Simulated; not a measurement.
**BNH (quartet): one geometry, many settings at scale of all distances = 1.126**

What do other methods and options give for BNH (quartet) at this geometry, and how long do they take?

Computed with an electronic-structure code, Gaussian basis. Level: the settings change from run to run.

13 further runs of the same task are left out: 1 for a mislabelled method, 10 that didn't finish, 2 set aside as unsound or not needed.

## (1) The geometry

The geometry derives from a PBE0/def2-TZVP stationary point (not a proven minimum). All distances are scaled together.

3 atoms, charge 0, spin multiplicity 4.

Atoms are counted from 1 here; the program's logs count them from 0.

Bond lengths: B1–N2 1.650 Å, N2–H3 1.160 Å. Angles: B1–N2–H3 111.7°.

## (2) NEVPT4(SD)(5,6)/cc-pVDZ

in.yaml

```yaml
crystal:
  periodic: [false, false, false]
  atoms:
    - {symbol: B, position_ang: [0.000000, 0.089801, 0.972611]}
    - {symbol: N, position_ang: [0.000000, -0.132437, -0.662006]}
    - {symbol: H, position_ang: [0.000000, 0.877205, -1.232597]}
basis:
  gaussian: {orbitals: cc-pVDZ}
magnetization: {spin_polarized: false, initial_magnetization: 3}
correlation: {method: fic_nevpt4_sd, electrons: outside_noble_gas, active_space: {window: {electrons: 5, orbitals: 6}}}
scf: {lower_state_search: off}
```

Run with:

```
$ dft run in.yaml --threads 1 --pin off --events-out ev --progress --plain --max-ram 2393MiB
```

Standard output:

```text
Functional definition: HF
  name "HF"
  cite "Fock, Z. Phys. 61, 126 (1930) doi:10.1007/BF01340294"
  parent pbe
  exchange = exact_x
  correlation = 0
these checks for a lower state are left out or cut short: stability, starts, cluster_reference, orbital_swaps, neighbouring_geometries, increment
315 factors; integrals over basis functions are off by at most 7.2e-4 eV
mean field evaluation 1: about -2161.9786 eV, gradient 1.0e1 eV
mean field evaluation 2: about -2161.9800 eV, gradient 1.0e1 eV
mean field evaluation 4: about -2163.2505 eV, gradient 2.2e0 eV
mean field evaluation 8: about -2163.5080 eV, gradient 2.4e-1 eV
mean field -2163.50873371 eV, -79.5074794850 hartree, gradient 1.7e-6 eV, S^2 3.750000; 0 other end points of the search recorded, 0 dependent functions left out
reference -2163.50873371 eV, -79.5074794850 hartree; 8, 5 occupied and 25, 28 virtual orbitals, 315 factors
state -2164.48335897 eV, -79.5432963026 hartree
state -2164.48335897 eV, -79.5432963026 hartree; corrected -2169.13376106 eV, -79.7141954273 hartree
Total energy: -2169.13376106 eV, -79.7141954273 hartree
Checks for a lower state left out: stability, starts, cluster_reference, orbital_swaps, neighbouring_geometries, increment
```

Run time: 0.66 s. Hardware: 1 thread of Arm Neoverse V1, shared host.

From the report: 46 determinants; active occupations 1.96, 1.00, 1.00, 0.99, 0.03, 0.02.

## (3) CASSCF(5,4)/cc-pVDZ

in.yaml: that of step 2 with these lines changed.

```diff
@@ -9,3 +9,3 @@
 magnetization: {spin_polarized: false, initial_magnetization: 3}
-correlation: {method: fic_nevpt4_sd, electrons: outside_noble_gas, active_space: {window: {electrons: 5, orbitals: 6}}}
+correlation: {active_space: {window: {electrons: 5, orbitals: 4}}}
 scf: {lower_state_search: off}
```

Launched as before.

Standard output:

```text
Functional definition: HF
  name "HF"
  cite "Fock, Z. Phys. 61, 126 (1930) doi:10.1007/BF01340294"
  parent pbe
  exchange = exact_x
  correlation = 0
these checks for a lower state are left out or cut short: stability, starts, cluster_reference, orbital_swaps, neighbouring_geometries, increment
315 factors; integrals over basis functions are off by at most 7.2e-4 eV
mean field evaluation 1: about -2161.9786 eV, gradient 1.0e1 eV
mean field evaluation 2: about -2161.9800 eV, gradient 1.0e1 eV
mean field evaluation 4: about -2163.2505 eV, gradient 2.2e0 eV
mean field evaluation 8: about -2163.5080 eV, gradient 2.4e-1 eV
mean field -2163.50873371 eV, -79.5074794850 hartree, gradient 1.7e-6 eV, S^2 3.750000; 0 other end points of the search recorded, 0 dependent functions left out
reference -2163.50873371 eV, -79.5074794850 hartree; 8, 5 occupied and 25, 28 virtual orbitals, 315 factors
state -2163.50873371 eV, -79.5074794850 hartree
Total energy: -2163.50873371 eV, -79.5074794850 hartree
Checks for a lower state left out: stability, starts, cluster_reference, orbital_swaps, neighbouring_geometries, increment
```

Run time: 0.12 s. Hardware: 1 thread of Arm Neoverse V1, shared host.

From the report: 4 determinants; active occupations 2.00, 1.00, 1.00, 1.00. With so small a space the active step adds no correlation: the energy is the mean field's.

## (4) MP2 on ROHF/cc-pVDZ

in.yaml: that of step 3 with these lines changed.

```diff
@@ -9,3 +9,2 @@
 magnetization: {spin_polarized: false, initial_magnetization: 3}
-correlation: {active_space: {window: {electrons: 5, orbitals: 4}}}
-scf: {lower_state_search: off}
+correlation: {method: mp2, electrons: outside_noble_gas}
```

Same command.

Standard output (excerpt; [...] marks lines left out):

```text
Functional definition: HF
  name "HF"
  cite "Fock, Z. Phys. 61, 126 (1930) doi:10.1007/BF01340294"
  parent pbe
[...]
315 factors; integrals over basis functions are off by at most 7.2e-4 eV
[...]
mean field -2163.50873371 eV, -79.5074794850 hartree, gradient 1.7e-6 eV, S^2 3.750000; 9 other end points of the search recorded, 0 dependent functions left out
[...]
2 core orbitals not correlated: weight in the atoms' cores, before any rotation towards them, 1.000 or more for the frozen orbitals, at most 0.000 for the correlated occupied ones
reference -2163.50873371 eV, -79.5074794850 hartree; 6, 3 occupied and 25, 28 virtual orbitals, 315 factors
second order -4.74431424 eV of doubles, -0.08508658 eV of singles
Total energy: -2168.33813453 eV, -79.6849566917 hartree
```

Wall time 0.63 s (1 thread of Arm Neoverse V1, shared host).

## (5) CASSCF(5,4)/cc-pVDZ

in.yaml: that of step 4 with these lines changed.

```diff
@@ -9,2 +9,2 @@
 magnetization: {spin_polarized: false, initial_magnetization: 3}
-correlation: {method: mp2, electrons: outside_noble_gas}
+correlation: {active_space: {window: {electrons: 5, orbitals: 4}}}
```

The command is unchanged.

Standard output:

```text
Functional definition: HF
  name "HF"
  cite "Fock, Z. Phys. 61, 126 (1930) doi:10.1007/BF01340294"
  parent pbe
  exchange = exact_x
  correlation = 0
315 factors; integrals over basis functions are off by at most 7.2e-4 eV
mean field evaluation 1: about -2161.9786 eV, gradient 1.0e1 eV
mean field evaluation 2: about -2161.9800 eV, gradient 1.0e1 eV
mean field evaluation 4: about -2163.2505 eV, gradient 2.2e0 eV
mean field evaluation 8: about -2163.5080 eV, gradient 2.4e-1 eV
mean field evaluation 16: about -2163.3634 eV, gradient 2.8e-2 eV
mean field evaluation 32: about -2163.3785 eV, gradient 3.6e-1 eV
mean field evaluation 64: about -2163.3620 eV, gradient 6.8e-1 eV
mean field -2163.50873371 eV, -79.5074794850 hartree, gradient 1.7e-6 eV, S^2 3.750000; 9 other end points of the search recorded, 0 dependent functions left out
reference -2163.50873371 eV, -79.5074794850 hartree; 8, 5 occupied and 25, 28 virtual orbitals, 315 factors
state -2163.50873371 eV, -79.5074794850 hartree
Total energy: -2163.50873371 eV, -79.5074794850 hartree
```

Run time: 0.57 s. Hardware: 1 thread of Arm Neoverse V1, shared host.

From the report: 4 determinants; active occupations 2.00, 1.00, 1.00, 1.00. With so small a space the active step adds no correlation: the energy is the mean field's.

## (6) NEVPT2(9,6)/cc-pVDZ

in.yaml: that of step 5 with these lines changed.

```diff
@@ -9,2 +9,2 @@
 magnetization: {spin_polarized: false, initial_magnetization: 3}
-correlation: {active_space: {window: {electrons: 5, orbitals: 4}}}
+correlation: {method: sc_nevpt2, electrons: valence, active_space: {window: {electrons: 9, orbitals: 6}}}
```

The command is unchanged.

Standard output:

```text
Functional definition: HF
  name "HF"
  cite "Fock, Z. Phys. 61, 126 (1930) doi:10.1007/BF01340294"
  parent pbe
  exchange = exact_x
  correlation = 0
315 factors; integrals over basis functions are off by at most 7.2e-4 eV
mean field evaluation 1: about -2161.9786 eV, gradient 1.0e1 eV
mean field evaluation 2: about -2161.9800 eV, gradient 1.0e1 eV
mean field evaluation 4: about -2163.2505 eV, gradient 2.2e0 eV
mean field evaluation 8: about -2163.5080 eV, gradient 2.4e-1 eV
mean field evaluation 16: about -2163.3634 eV, gradient 2.8e-2 eV
mean field evaluation 32: about -2163.3785 eV, gradient 3.6e-1 eV
mean field evaluation 64: about -2163.3620 eV, gradient 6.8e-1 eV
mean field -2163.50873371 eV, -79.5074794850 hartree, gradient 1.7e-6 eV, S^2 3.750000; 9 other end points of the search recorded, 0 dependent functions left out
reference -2163.50873371 eV, -79.5074794850 hartree; 8, 5 occupied and 25, 28 virtual orbitals, 315 factors
state -2163.51366769 eV, -79.5076608054 hartree
state -2163.51366769 eV, -79.5076608054 hartree; corrected -2167.69093109 eV, -79.6611724038 hartree
Total energy: -2167.69093109 eV, -79.6611724038 hartree
```

Run time: 0.51 s. Hardware: 1 thread of Arm Neoverse V1, shared host.

From the report: 10 determinants; active occupations 2.00, 2.00, 2.00, 1.00, 1.00, 1.00.

## (7) CASCI(7,5)/cc-pVDZ

in.yaml: that of step 6 with these lines changed.

```diff
@@ -9,2 +9,3 @@
 magnetization: {spin_polarized: false, initial_magnetization: 3}
-correlation: {method: sc_nevpt2, electrons: valence, active_space: {window: {electrons: 9, orbitals: 6}}}
+correlation: {active_space: {window: {electrons: 7, orbitals: 5}, fixed_orbitals: true}}
+output: {forces: true}
```

The command is unchanged.

Standard output (excerpt; [...] marks lines left out):

```text
Functional definition: HF
  name "HF"
  cite "Fock, Z. Phys. 61, 126 (1930) doi:10.1007/BF01340294"
  parent pbe
[...]
315 factors; integrals over basis functions are off by at most 7.2e-4 eV
[...]
mean field -2163.50873371 eV, -79.5074794850 hartree, gradient 1.7e-6 eV, S^2 3.750000; 9 other end points of the search recorded, 0 dependent functions left out
reference -2163.50873371 eV, -79.5074794850 hartree; 8, 5 occupied and 25, 28 virtual orbitals, 315 factors
state -2163.51341254 eV, -79.5076514287 hartree
[...]
Total energy: -2163.51341254 eV, -79.5076514287 hartree
Atom 0 at     0.000000     0.089801     0.972611 Å, force    -0.000000    -0.182770    -3.613888 eV/Å
Atom 1 at     0.000000    -0.132437    -0.662006 Å, force     0.000000     3.647342     1.156345 eV/Å
Atom 2 at     0.000000     0.877205    -1.232597 Å, force    -0.000000    -3.464572     2.457542 eV/Å
Dipole moment:    -0.000000     0.300333     0.071036 e Å
```

Run time: 0.39 s. Hardware: 1 thread of Arm Neoverse V1, shared host.

From the report: 6 determinants; active occupations 2.00, 2.00, 1.00, 1.00, 1.00.

## (8) CCSD(T) on UHF/cc-pVDZ

in.yaml

```yaml
crystal:
  periodic: [false, false, false]
  atoms:
    - {symbol: B, position_ang: [0.000000, 0.089801, 0.972611]}
    - {symbol: N, position_ang: [0.000000, -0.132437, -0.662006]}
    - {symbol: H, position_ang: [0.000000, 0.877205, -1.232597]}
basis:
  gaussian: {orbitals: cc-pVDZ}
magnetization: {spin_polarized: true, initial_magnetization: 3}
correlation: {method: ccsd_t, electrons: outside_noble_gas}
accuracy: high
```

Launched as before.

Standard output (excerpt; [...] marks lines left out):

```text
Functional definition: HF
  name "HF"
  cite "Fock, Z. Phys. 61, 126 (1930) doi:10.1007/BF01340294"
  parent pbe
[...]
679 factors; integrals over basis functions are off by at most 2.9e-9 eV
[...]
mean field -2163.65249563 eV, -79.5127626380 hartree, gradient 3.1e-8 eV, S^2 3.764756; 16 other end points of the search recorded, 0 dependent functions left out
determinant -2163.65249563 eV, -79.5127626380 hartree, with singles and doubles -2169.06582150 eV, -79.7116986946 hartree
determinant -2163.54736025 eV, -79.5088989842 hartree, with singles and doubles -2168.87153773 eV, -79.7045588975 hartree
determinant -2162.33886458 eV, -79.4644875873 hartree, with singles and doubles -2167.80178078 eV, -79.6652460550 hartree
determinant -2161.61065404 eV, -79.4377263435 hartree, with singles and doubles -2166.84753994 eV, -79.6301783508 hartree
determinant -2160.18411415 eV, -79.3853019695 hartree, with singles and doubles -2165.33204108 eV, -79.5744847950 hartree
determinant -2163.65249563 eV, -79.5127626380 hartree, with singles and doubles -2169.06863618 eV, -79.7118021321 hartree
determinant -2163.54736025 eV, -79.5088989842 hartree, with singles and doubles -2168.87530216 eV, -79.7046972380 hartree
2 core orbitals not correlated: weight in the atoms' cores, before any rotation towards them, 1.000 or more for the frozen orbitals, at most 0.000 for the correlated occupied ones
reference -2163.65249563 eV, -79.5127626380 hartree; 6, 3 occupied and 25, 28 virtual orbitals, 679 factors
second order -4.67509786 eV of doubles, -0.00000000 eV of singles
cycle   1  -5.41614196 eV  change   -1.4e-6 eV  update   4.1e-6
[...]
cycle  16  -5.41613924 eV  change   9.5e-11 eV  update  7.4e-10
perturbative correction -0.17400225 eV, -0.0063944649 hartree
Total energy: -2169.24263712 eV, -79.7181965487 hartree
```

Run time: 3.4 s. Hardware: 1 thread of Arm Neoverse V1, shared host.

From the report: ⟨S²⟩ of the determinant 3.765 (pure quartet: 3.75); correlation -5.5901 eV; T1 0.031; largest double amplitude 0.04.

[end of part 1 of 2]
